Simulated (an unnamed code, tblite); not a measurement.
1T (CdI2-type) ZrS2, lattice parameter a

Reference value: 3.662 Å (measured, temperature not stated, no zero-point or thermal correction; as tabulated in Björkman (2014), arXiv:1406.2436).

```
level (code)           value (Å)
---------------------  ---------
GFN2-xTB (tblite)          4.064
LDA (unnamed code)               3.595
PBE (unnamed code)                 ___
rVV10 (unnamed code)             3.702
r²SCAN+rVV10 (unnamed code)      3.674
```

**Question.** Some entries are withheld; supply them.

**Answer.** 
- PBE (unnamed code), value (Å): 3.685

Differences against the reference: GFN2-xTB +11.0 %, LDA -1.83 %, PBE +0.63 %, rVV10 +1.09 %, r²SCAN+rVV10 +0.33 %.

Leaving aside GFN2-xTB (doubt noted below): The reference's temperature isn't stated, so close values are not ranked against it. Off by more than 1.25 %, or 1.75 % on the side where a correction would as a rule narrow the miss (bounds picked here): LDA (-1.83 %).

The reference isn't brought to a static lattice, while the calculations are for one, so the differences are not the levels' errors alone.  GFN2-xTB: the cell has another shape than the first-principles one, perhaps another minimum in the same group. GFN2-xTB: the method was fitted mainly to molecules. GFN2-xTB: the run uses a supercell at the zone centre in place of a k mesh. LDA: LDA has no dispersion term either, though it tends to give short spacings of layers, chains or molecules. PBE: for a layered or molecular solid the relaxed cell lies over 5 % above the published volume, where the minimum can be shallow. PBE: the cell comes from a level without a dispersion term, which matters for the spacing of layers, chains or molecules. Cutoffs differ between the levels. The unnamed code's density-functional and Hartree–Fock values are scalar-relativistic unless marked +SOC, with PAW data made under PBE.

Differences are worked out from the printed values.
